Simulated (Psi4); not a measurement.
**C4H4O (furan): B3LYP/def2-SVP**

What is the energy change on altering one bond length of C4H4O (furan) at B3LYP/def2-SVP? 

Program for the calculation: Psi4 1.11.

**Measured values to compare with.**

From NIST CCCBDB, for the gas: dipole moment 0.66 D.

How close the calculation comes is told below.

### Step 1. The system as given

The species is C4H4O (9 atoms), meant as a singlet with charge 0. SMILES: `c1ccoc1`. Geometry: relaxed at PBE0-D4/def2-TZVP.

Bond lengths: C1–C2 1.427 Å, C2–C3 1.353 Å, C3–O4 1.351 Å, C1–C5 1.353 Å, O4–C5 1.351 Å, C1–H6 1.078 Å, C2–H7 1.078 Å, C3–H8 1.077 Å, C5–H9 1.077 Å. Some angles: C1–C2–C3 106.0°, C2–C1–C5 106.0°, C2–C3–O4 110.5°, C3–O4–C5 107.0°, C1–C5–O4 110.5°, C1–C2–H7 127.6°, C3–C2–H7 126.5°, C2–C1–H6 127.6°, C5–C1–H6 126.5°, C2–C3–H8 133.4°.

### Step 2. Energy and gradient at B3LYP/def2-SVP

File job.inp:

```
memory 1.6 GB

molecule geom {
  0 1
  C      0.53120201     1.84701831    -0.15873699
  C      1.54504008    -0.47016386    -1.09528526
  C     -0.00094486    -2.31453656    -0.23168042
  O     -1.89161585    -1.31789500     1.16482718
  C     -1.54447316     1.21150342     1.19222821
  H      1.25402226     3.72861862    -0.45523502
  H      3.20176297    -0.72244230    -2.25406532
  H     -0.01247219    -4.33994502    -0.43595982
  H     -2.91509152     2.29034806     2.24178210
  units au
  symmetry c1
}

set globals {
  puream               true
  e_convergence        1e-09
  d_convergence        1e-08
  scf_type             pk
  dft_radial_points    99
  dft_spherical_points 590
}

e, wfn = gradient("b3lyp/def2-SVP", return_wfn=True)
oeprop(wfn, "MAYER_INDICES", "MULLIKEN_CHARGES", "WIBERG_LOWDIN_INDICES")
```

Launch:

```console
$ psi4 -i job.inp -o job.out -n 1
```

job.out (excerpt; [...] marks lines left out):

```text
[...]
  Running in c1 symmetry.
[...]
  Nuclear repulsion =  161.791644032132041
[...]
  Multiplicity = 1
[...]
  Nalpha       = 18
  Nbeta        = 18
[...]
    Number of basis functions: 90
[...]
   @RKS iter   1:  -229.58182453752420    8.38690e-02   7.62395e-03 DIIS/ADIIS
[...]
   @RKS iter  12:  -229.85538617331562   -2.01794e-12   1.14065e-09 DIIS
[...]
    Orbital Energies [Eh]
    ---------------------
    Doubly Occupied:
       1A    -19.199453     2A    -10.232576     3A    -10.232566
       4A    -10.184158     5A    -10.183942     6A     -1.107477
       7A     -0.794600     8A     -0.742139     9A     -0.599714
      10A     -0.564382    11A     -0.543334    12A     -0.456620
      13A     -0.447072    14A     -0.412774    15A     -0.401660
      16A     -0.373988    17A     -0.284031    18A     -0.235019
[...]
  @RKS Final Energy:  -229.85538617331562
   => Energetics <=
    Nuclear Repulsion Energy =            161.7916440321320408
    One-Electron Energy =                -630.8333139440184141
    Two-Electron Energy =                 264.8861191260426153
    DFT Exchange-Correlation Energy =     -25.6998353874718255
    Empirical Dispersion Energy =           0.0000000000000000
    VV10 Nonlocal Energy =                  0.0000000000000000
    Total Energy =                       -229.8553861733156225
[...]
 Multipole Moments:
 ------------------------------------------------------------------------------------
     Multipole            Electronic (a.u.)      Nuclear  (a.u.)        Total (a.u.)
 ------------------------------------------------------------------------------------
 L = 1.  Multiply by 2.5417464519 to convert [e a0] to [Debye]
 Dipole X            :         -1.2474148            1.4060030            0.1585882
 Dipole Y            :         -0.8541036            0.9627536            0.1086501
 Dipole Z            :          0.7629349           -0.8599652           -0.0970304
 Magnitude           :                                                    0.2153368
[...]
  -Total Gradient:
     Atom            X                  Y                   Z
    ------   -----------------  -----------------  -----------------
       1       -0.005105919976    -0.003912251597     0.003163306559
       2       -0.005481310316    -0.003294101002     0.003334188004
       3        0.004198120919     0.006345495086    -0.002181257196
       4        0.003904090610     0.002600952156    -0.002359392437
       5        0.006530235232     0.001060052992    -0.004428459742
       6       -0.002738057060    -0.006614328342     0.001183560913
       7       -0.005907693590     0.000672281415     0.004103195501
       8       -0.000178849580     0.007234190691     0.000883314752
       9        0.004776692024    -0.004093985592    -0.003696745045
[...]
  Mulliken Charges: (a.u.)
   Center  Symbol    Alpha    Beta     Spin     Total
       1     C     3.00920  3.00920  0.00000 -0.01840
       2     C     3.00923  3.00923  0.00000 -0.01846
       3     C     2.93677  2.93677  0.00000  0.12646
       4     O     4.10271  4.10271  0.00000 -0.20542
       5     C     2.93677  2.93677  0.00000  0.12646
       6     H     0.50449  0.50449  0.00000 -0.00898
       7     H     0.50449  0.50449  0.00000 -0.00897
       8     H     0.49817  0.49817  0.00000  0.00366
       9     H     0.49817  0.49817  0.00000  0.00366
   Total alpha = 18.00000, Total beta = 18.00000, Total charge =  0.00000
[...]
```

It took 31 s on 1 thread of Intel Xeon Platinum 8488C (Sapphire Rapids), shared host; peak memory 0.92 GiB.

### Step 3. The distorted shape: the energy at B3LYP/def2-SVP

File c4h4o.py:

```python
import psi4

psi4.set_memory(1600000000)
psi4.set_num_threads(1)
psi4.set_output_file('psi4.out', False)

m = psi4.geometry("""
0 1
C
C 1 1.427241
C 2 1.353038 1 105.97175
O 3 1.351026 2 110.54397 1 0.02045
C 4 1.351125 3 106.97216 2 0.00097
H 1 1.07812 5 126.47466 4 -179.98944
H 2 1.078165 3 126.47256 4 -179.99805
H 3 1.077255 4 116.04578 5 -179.9941
H 5 1.6159 4 116.04028 3 179.9971
symmetry c1
""")

psi4.set_options({
    'basis': 'def2-SVP',
    'puream': True,
    'e_convergence': 1e-09,
    'd_convergence': 1e-08,
    'scf_type': 'pk',
    'dft_radial_points': 99,
    'dft_spherical_points': 590,
})

E, wfn = psi4.energy("b3lyp", return_wfn=True)
psi4.oeprop(wfn, "LOWDIN_CHARGES", "DIPOLE", "MAYER_INDICES")
print(f'total energy {E:.8f} hartree = {E * 27.211386:.5f} eV')
```

Launch:

```console
$ python c4h4o.py
```

psi4.out (excerpt; [...] marks lines left out):

```text
[...]
  Running in c1 symmetry.
[...]
  Nuclear repulsion =  159.854815001741315
[...]
  Multiplicity = 1
[...]
  Nalpha       = 18
  Nbeta        = 18
[...]
    Number of basis functions: 90
[...]
   @RKS iter   1:  -229.44449215752743    7.65858e-02   8.19428e-03 ADIIS/DIIS
[...]
   @RKS iter  13:  -229.77575768215928    2.84217e-14   1.43807e-09 DIIS
[...]
    Orbital Energies [Eh]
    ---------------------
    Doubly Occupied:
       1A    -19.206243     2A    -10.267149     3A    -10.236937
       4A    -10.190033     5A    -10.188864     6A     -1.113556
       7A     -0.799779     8A     -0.737996     9A     -0.603600
      10A     -0.554784    11A     -0.530519    12A     -0.461228
      13A     -0.429986    14A     -0.409594    15A     -0.392419
      16A     -0.348605    17A     -0.288239    18A     -0.238004
[...]
  @RKS Final Energy:  -229.77575768215928
   => Energetics <=
    Nuclear Repulsion Energy =            159.8548150017413150
    One-Electron Energy =                -626.8722839152981123
    Two-Electron Energy =                 262.8317197346307807
    DFT Exchange-Correlation Energy =     -25.5900085032332676
    Empirical Dispersion Energy =           0.0000000000000000
    VV10 Nonlocal Energy =                  0.0000000000000000
    Total Energy =                       -229.7757576821592806
[...]
 Multipole Moments:
 ------------------------------------------------------------------------------------
     Multipole            Electronic (a.u.)      Nuclear  (a.u.)        Total (a.u.)
 ------------------------------------------------------------------------------------
 L = 1.  Multiply by 2.5417464519 to convert [e a0] to [Debye]
 Dipole X            :          0.0001113           -0.0001890           -0.0000777
 Dipole Y            :         -1.4390752            1.6897882            0.2507130
 Dipole Z            :          0.5059444           -0.4215450            0.0843995
 Magnitude           :                                                    0.2645379
[...]
```

The script printed:

```text
total energy -229.77575768 hartree = -6252.51684 eV
```

Wall time 29 s (1 thread of Intel Xeon Platinum 8488C (Sapphire Rapids), shared host); peak memory 0.92 GiB.

### Step 4. Summary of results

Level: B3LYP/def2-SVP.

| quantity | value |
| --- | --- |
| first shape: total energy | -229.85539 Eh |
| first shape: dipole moment | 0.55 D |
| first shape: HOMO energy | -6.40 eV |
| first shape: LUMO energy | 0.31 eV |
| first shape: HOMO–LUMO gap | 6.70 eV |
| first shape: largest force on an atom | 0.409 eV/Å |
| distorted shape: total energy | -229.77576 Eh |
| distorted shape: dipole moment | 0.67 D |
| distorted shape: HOMO energy | -6.48 eV |
| distorted shape: LUMO energy | -0.79 eV |
| distorted shape: HOMO–LUMO gap | 5.69 eV |
| energy change with the C5–H9 bond stretched from 1.077 to 1.616 Å | 2.167 eV |

With the C5–H9 bond stretched from 1.077 to 1.616 Å the energy rises by 2.17 eV (50 kcal/mol). The first shape isn't relaxed at this level, so the change isn't measured from a minimum. The largest force (first shape) is 0.41 eV/Å: the shape isn't a stationary point for this species at this level. Mulliken charges (first shape) run from -0.21 on O4 to +0.13 on C3. The measured dipole moment is 0.66 D (NIST CCCBDB); the computed value is 0.11 D (17 %) too low.
